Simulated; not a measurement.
Zinc-blende CuBr was calculated with r²SCANh (PAW).

Run with plane-wave cutoff 520 eV, 8×8×8 k mesh, Fermi–Dirac smearing 0.01 eV, no spin polarisation, scalar-relativistic PAW data made under PBE.

The volume scan:

```tsv
V (Å³/atom)	E − E_lowest (meV/atom)
21.568	10.80
21.875	5.84
22.135	2.89
22.703	0.00
23.270	1.45
23.838	6.59
```

Task: What bulk modulus B0 and pressure derivative B′ does a third-order Birch–Murnaghan fit give?

Result: V0 = 22.785 Å³/atom, B0 = 47.8 GPa, B′ = 5.1 (fit to the energies at full precision).

Measured, for comparison: bulk modulus 36.6 GPa (temperature not stated, no zero-point or thermal correction; as tabulated in Gopakumar et al. (2017), arXiv:1612.07068); equilibrium volume per atom 22.86 Å³/atom (low temperature, extrapolated to low temperature; as tabulated in arXiv:1206.3780). Computed (rounded) less measured: bulk modulus +31 %, equilibrium volume per atom -0.3 %.

The result took about 21 core-minutes (a rough figure).
